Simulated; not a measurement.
# AlH₃ (singlet): inputs that go wrong at distance Al1–H3 = 1.891 Å

3 inputs are run for AlH₃ (singlet) as typed; the log has to tell whether the result can be used and what must change.

The runs use an electronic-structure code, Gaussian basis; the settings change from run to run.

21 further runs of the same task are left out: 9 for a known fault of the program, 9 that didn't finish, 3 set aside as unsound or not needed.

### 1 The system

The geometry derives from a PBE0/def2-TZVP stationary point (not a proven minimum). One bond is set to the value named and the two fragments are kept rigid.

4 atoms, charge 0, spin multiplicity 1.

Atoms are counted from 1 here; the program's logs count them from 0.

Bond lengths: Al1–H2 1.586 Å, Al1–H3 1.891 Å, Al1–H4 1.586 Å. Angles: H2–Al1–H3 120.0°, H2–Al1–H4 120.0°, H3–Al1–H4 120.0°.

### 2 Try 1

Input file in.yaml:

```yaml
crystal:
  periodic: [false, false, false]
  atoms:
    - {symbol: Al, position_ang: [0.005209, -0.008828, 0.000018]}
    - {symbol: H, position_ang: [1.590985, 0.006223, -0.000065]}
    - {symbol: H, position_ang: [-0.955791, 1.619775, -0.003309]}
    - {symbol: H, position_ang: [-0.774643, -1.389673, 0.002891]}
basis:
  gaussian: {orbitals: "6-31G*"}
correlation: {active_space: {window: {electrons: 2, orbitals: 2}, states: [{multiplicity: 1, weights: [1, 1, 1, 1]}, {multiplicity: 3, weights: [1]}], root: 1}}
```

Started as:

```
$ dft run in.yaml --threads 1 --pin off --events-out ev --progress --plain --max-ram 2393MiB
```

Standard output:

```text
Functional definition: HF
  name "HF"
  cite "Fock, Z. Phys. 61, 126 (1930) doi:10.1007/BF01340294"
  parent pbe
  exchange = exact_x
  correlation = 0
454 factors; integrals over basis functions are off by at most 1.8e-7 eV
mean field evaluation 1: about -6628.2635 eV, gradient 7.9e0 eV
mean field evaluation 2: about -6628.2671 eV, gradient 7.9e0 eV
mean field evaluation 4: about -6628.6535 eV, gradient 2.4e-1 eV
mean field evaluation 8: about -6628.6538 eV, gradient 2.6e-4 eV
mean field -6628.65375944 eV, -243.5985325966 hartree, gradient 7.8e-7 eV, S^2 0.000000; 0 other end points of the search recorded, 0 dependent functions left out
reference -6628.65375944 eV, -243.5985325966 hartree; 8, 8 occupied and 17, 17 virtual orbitals, 454 factors
Error: 4 states are sought, and the space of determinants holds 3 states of this symmetry and spin
```

Run time: 0.12 s. Hardware: 1 thread of Arm Neoverse V2, shared host.

Diagnosis: The run stopped with an error. It says: «4 states are sought, and the space of determinants holds 3 states of this symmetry and spin». Cure: ask for fewer states or enlarge the space.

### 3 Try 2

Input file in.yaml:

```yaml
crystal:
  periodic: [false, false, false]
  atoms:
    - {symbol: Al, position_ang: [0.005209, -0.008828, 0.000018]}
    - {symbol: H, position_ang: [1.590985, 0.006223, -0.000065]}
    - {symbol: H, position_ang: [-0.955791, 1.619775, -0.003309]}
    - {symbol: H, position_ang: [-0.774643, -1.389673, 0.002891]}
basis:
  gaussian: {orbitals: cc-pVDZ, fitting: {mean_field: def2-universal-jkfit}}
correlation: {active_space: {window: {electrons: 40, orbitals: 30}}}
scf: {lower_state_search: off}
```

Launched as before.

Standard output:

```text
Functional definition: HF
  name "HF"
  cite "Fock, Z. Phys. 61, 126 (1930) doi:10.1007/BF01340294"
  parent pbe
  exchange = exact_x
  correlation = 0
these checks for a lower state are left out or cut short: stability, starts, cluster_reference, orbital_swaps, neighbouring_geometries, increment
182 factors; integrals over basis functions are off by at most 4.7e-1 eV
mean field evaluation 1: about -6628.6871 eV, gradient 8.1e0 eV
mean field evaluation 2: about -6629.0720 eV, gradient 2.0e0 eV
mean field evaluation 4: about -6629.1014 eV, gradient 2.3e-1 eV
mean field -6629.10176769 eV, -243.6149965960 hartree, gradient 5.3e-7 eV, S^2 0.000000; 0 other end points of the search recorded, 0 dependent functions left out
reference -6629.10176769 eV, -243.6149965960 hartree; 8, 8 occupied and 25, 25 virtual orbitals, 182 factors
Error: 40 electrons in 30 orbitals form no window around the highest filled level of the reference
```

Wall time 0.06 s (1 thread of Arm Neoverse V2, shared host).

What is wrong: The run stopped with an error. The active window can't be built from these electrons and orbitals. To mend it, choose counts that fit the spin, the electrons and the basis.

### 4 Try 3

Input file in.yaml:

```yaml
crystal:
  periodic: [false, false, false]
  atoms:
    - {symbol: Al, position_ang: [0.002757, -0.004672, 0.000010]}
    - {symbol: H, position_ang: [0.841949, 0.003293, -0.000034]}
    - {symbol: H, position_ang: [-0.505805, 0.857185, -0.001751]}
    - {symbol: H, position_ang: [-0.409941, -0.735415, 0.001530]}
basis:
  gaussian: {orbitals: STO-3G}
magnetization: {spin_polarized: false}
hamiltonian: {xc: {name: PBE0}}
correlation: {method: ccsdt, electrons: outside_noble_gas}
scf: {omitted_lower_state_checks: [cluster_reference]}
```

The command is unchanged.

Standard output, cut to the lines that bear on the results:

```text
Functional definition: PBE0
  name "PBE0"
  cite "Adamo & Barone, J. Chem. Phys. 110, 6158 (1999) doi:10.1063/1.478522"
  cite "Perdew, Burke & Ernzerhof, Phys. Rev. Lett. 77, 3865 (1996) doi:10.1103/PhysRevLett.77.3865"
  parent pbe
[...]
182 factors; integrals over basis functions are off by at most 2.1e-8 eV
[...]
mean field -6529.94248840 eV, -239.9709602948 hartree, gradient 7.7e-8 eV, S^2 0.000000; 0 other end points of the search recorded, 0 dependent functions left out
5 core orbitals not correlated: weight in the atoms' cores, before any rotation towards them, 0.999 or more for the frozen orbitals, at most 0.000 for the correlated occupied ones
reference -6518.67883540 eV, -239.5570286817 hartree; 3, 3 occupied and 4, 4 virtual orbitals, 182 factors
second order -0.70079737 eV of doubles, -0.03179976 eV of singles
cycle   1  -0.89630805 eV  change   -1.6e-1 eV  update   2.6e-2
[...]
cycle   9  -0.97023689 eV  change   -1.4e-7 eV  update   1.9e-7
Total energy: -6519.64907229 eV, -239.5926842297 hartree
Checks for a lower state left out: cluster_reference
```

It took 0.33 s on 1 thread of Arm Neoverse V2, shared host.

**Diagnosis.** The run converged, which proves nothing about the input. The coordinates are scaled by the bohr-ångström factor. The shortest distance is 0.84 Å, against 1.59 Å in the geometry of step 1. Its energy belongs to another geometry. To mend it, restore the coordinates in ångström.

### 5 Summary

```
try                  level                ended                                                                                        cause    time
  1     CASSCF(2,2)/6-31G*  stopped by an error  4 states are sought, and the space of determinants holds 3 states of this symmetry and spin  0.12 s
  2  CASSCF(40,30)/cc-pVDZ  stopped by an error                           the active window can't be built from these electrons and orbitals  0.06 s
  3           CCSDT/STO-3G            converged                                       the coordinates are scaled by the bohr-ångström factor  0.33 s
```

2 stopped by an error, 1 converged. The input that converges on a wrong geometry or spin is the dangerous one: no error points at it, so geometry and ⟨S²⟩ have to be checked.
